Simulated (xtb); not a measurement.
xtb input (GFN1-xTB):

```bash
xtb mol.xyz --gfn 1 --sp --chrg 0 --uhf 1
```
mol.xyz:
```
9

H      0.01447342     0.08638095     2.15652780
N      0.00783130     0.06957397     1.15314312
C      0.00674851     1.15106397     0.33837805
C     -0.00183715    -1.06265205     0.35791557
C     -0.00329642     0.78425359    -0.97400704
C     -0.00878289    -0.64908884    -0.95028013
H     -0.00286866    -2.04741204     0.79197534
H     -0.00643389     1.42496570    -1.83754978
H     -0.01698230    -1.29241246    -1.81499389
```

Output:

```
-----------------------------------------------------------
     |                   =====================                   |
     |                           x T B                           |
     |                   =====================                   |
     |                         S. Grimme                         |
     |          Mulliken Center for Theoretical Chemistry        |
     |                    University of Bonn                     |
      -----------------------------------------------------------

   xtb is free software: you can redistribute it and/or modify it under
   the terms of the GNU Lesser General Public License as published by
   the Free Software Foundation, either version 3 of the License, or
   (at your option) any later version.

   xtb is distributed in the hope that it will be useful,
   but WITHOUT ANY WARRANTY; without even the implied warranty of
   MERCHANTABILITY or FITNESS FOR A PARTICULAR PURPOSE.  See the
   GNU Lesser General Public License for more details.

   Cite this work as:
   * C. Bannwarth, E. Caldeweyher, S. Ehlert, A. Hansen, P. Pracht,
     J. Seibert, S. Spicher, S. Grimme, WIREs Comput. Mol. Sci., 2020, 11,
     e01493. DOI: 10.1002/wcms.1493

   for GFN2-xTB:
   * C. Bannwarth, S. Ehlert and S. Grimme., J. Chem. Theory Comput., 2019,
     15, 1652-1671. DOI: 10.1021/acs.jctc.8b01176
   for GFN1-xTB:
   * S. Grimme, C. Bannwarth, P. Shushkov, J. Chem. Theory Comput., 2017,
     13, 1989-2009. DOI: 10.1021/acs.jctc.7b00118
   for GFN0-xTB:
   * P. Pracht, E. Caldeweyher, S. Ehlert, S. Grimme, ChemRxiv, 2019, preprint.
     DOI: 10.26434/chemrxiv.8326202.v1
   for GFN-FF:
   * S. Spicher and S. Grimme, Angew. Chem. Int. Ed., 2020, 59, 15665-15673.
     DOI: 10.1002/anie.202004239

   for ALPB and GBSA implicit solvation:
   * S. Ehlert, M. Stahn, S. Spicher, S. Grimme, J. Chem. Theory Comput.,
     2021, 17, 4250-4261. DOI: 10.1021/acs.jctc.1c00471

   for ddCOSMO and CPCM-X implicit solvation:
   * M. Stahn, S. Ehlert, S. Grimme, J. Phys. Chem. A,
     2023, XX, XXXX-XXXX. DOI: 10.1021/acs.jpca.3c04382

   for DFT-D4:
   * E. Caldeweyher, C. Bannwarth and S. Grimme, J. Chem. Phys., 2017,
     147, 034112. DOI: 10.1063/1.4993215
   * E. Caldeweyher, S. Ehlert, A. Hansen, H. Neugebauer, S. Spicher,
     C. Bannwarth and S. Grimme, J. Chem. Phys., 2019, 150, 154122.
     DOI: 10.1063/1.5090222
   * E. Caldeweyher, J.-M. Mewes, S. Ehlert and S. Grimme, Phys. Chem. Chem. Phys.
     2020, 22, 8499-8512. DOI: 10.1039/D0CP00502A

   for sTDA-xTB:
   * S. Grimme and C. Bannwarth, J. Chem. Phys., 2016, 145, 054103.
     DOI: 10.1063/1.4959605

   in the mass-spec context:
   * V. Asgeirsson, C. Bauer and S. Grimme, Chem. Sci., 2017, 8, 4879.
[...]
             Fermi-level           -0.3398250 Eh           -9.2471 eV

 SCC (total)                   0 d,  0 h,  0 min,  0.012 sec
 SCC setup                      ...        0 min,  0.000 sec (  2.088%)
 Dispersion                     ...        0 min,  0.000 sec (  0.771%)
 classical contributions        ...        0 min,  0.000 sec (  0.396%)
 integral evaluation            ...        0 min,  0.003 sec ( 24.417%)
 iterations                     ...        0 min,  0.003 sec ( 28.213%)
 molecular gradient             ...        0 min,  0.005 sec ( 40.861%)
 printout                       ...        0 min,  0.000 sec (  3.003%)

         :::::::::::::::::::::::::::::::::::::::::::::::::::::
         ::                     SUMMARY                     ::
         :::::::::::::::::::::::::::::::::::::::::::::::::::::
         :: total energy             -13.679204169911 Eh    ::
         :: gradient norm              0.020257832637 Eh/a0 ::
         :: HOMO-LUMO gap              4.254356998506 eV    ::
         ::.................................................::
         :: SCC energy               -13.888114355870 Eh    ::
         :: -> electrostatic           0.007730806673 Eh    ::
         :: repulsion energy           0.211716457140 Eh    ::
         :: dispersion energy         -0.002806271182 Eh    ::
         :: halogen bond corr.         0.000000000000 Eh    ::
         :: add. restraining           0.000000000000 Eh    ::
         :: total charge               0.000000000000 e     ::
         :::::::::::::::::::::::::::::::::::::::::::::::::::::

           -------------------------------------------------
          |                Property Printout                |
           -------------------------------------------------

    * Orbital Energies and Occupations

         #    Occupation            Energy/Eh            Energy/eV
      -------------------------------------------------------------
         1        2.0000           -0.7896234             -21.4867
         2        2.0000           -0.6531683             -17.7736
         3        2.0000           -0.6264258             -17.0459
         4        2.0000           -0.5945433             -16.1783
         5        2.0000           -0.5874059             -15.9841
         6        2.0000           -0.5565088             -15.1434
         7        2.0000           -0.5209943             -14.1770
         8        2.0000           -0.5150928             -14.0164
         9        2.0000           -0.4935814             -13.4310
        10        2.0000           -0.4892923             -13.3143
        11        2.0000           -0.4163737             -11.3301
        12        2.0000           -0.3957671             -10.7694
        13        1.0000           -0.3732926             -10.1578 (HOMO)
        14                         -0.2169479              -5.9035 (LUMO)
        15                         -0.1755400              -4.7767
        16                         -0.1160992              -3.1592
        17                         -0.0923967              -2.5142
Note: The following floating-point exceptions are signalling: IEEE_DENORMAL
normal termination of xtb
        18                         -0.0785089              -2.1363
        19                         -0.0703302              -1.9138
        20                          0.1465832               3.9887
        21                          0.2110151               5.7420
        22                          0.2480485               6.7497
        23                          0.3007922               8.1850
        24                          0.3107033               8.4547
       ...                                ...                  ...
        28                          0.6953123              18.9204
      -------------------------------------------------------------
                  HL-Gap            0.1563447 Eh            4.2544 eV
             Fermi-level           -0.3398250 Eh           -9.2471 eV

  Mulliken/CM5 charges         n(s)   n(p)   n(d)
     1H     0.22211  0.41661   0.778  0.000  0.000
     2N    -0.24026 -0.59497   1.422  3.818  0.000
     3C     0.03853  0.10335   1.185  2.776  0.000
     4C     0.04816  0.05891   1.013  2.939  0.000
     5C    -0.07803 -0.12280   1.048  3.030  0.000
     6C    -0.06992 -0.11649   1.048  3.022  0.000
     7H     0.02494  0.08863   0.975  0.000  0.000
     8H     0.02624  0.08244   0.974  0.000  0.000
     9H     0.02822  0.08433   0.972  0.000  0.000

Wiberg/Mayer (AO) data.
largest (>0.10) Wiberg bond orders for each atom

 ---------------------------------------------------------------------------
     #   Z sym  total        # sym  WBO       # sym  WBO       # sym  WBO
 ---------------------------------------------------------------------------
     1   1 H    0.965 --     2 N    0.913
     2   7 N    3.473 --     3 C    1.243     4 C    1.148     1 H    0.913
     3   6 C    3.152 --     5 C    1.626     2 N    1.243     4 C    0.150
     4   6 C    3.912 --     6 C    1.590     2 N    1.148     7 H    0.976
                             3 C    0.150
     5   6 C    3.972 --     3 C    1.626     6 C    1.248     8 H    0.979
     6   6 C    3.976 --     4 C    1.590     5 C    1.248     9 H    0.973
     7   1 H    0.999 --     4 C    0.976
     8   1 H    1.007 --     5 C    0.979
     9   1 H    1.001 --     6 C    0.973
 ---------------------------------------------------------------------------

Topologies differ in total number of bonds
Writing topology from bond orders to xtbtopo.mol

 dipole moment from electron density (au)
     X       Y       Z
   0.0044  -0.2839   0.8423  total (Debye):    2.259

           -------------------------------------------------
          | TOTAL ENERGY              -13.679204169911 Eh   |
          | GRADIENT NORM               0.020257832637 Eh/α |
          | HOMO-LUMO GAP               4.254356998506 eV   |
           -------------------------------------------------

------------------------------------------------------------------------
------------------------------------------------------------------------
 total:
 SCF:
```
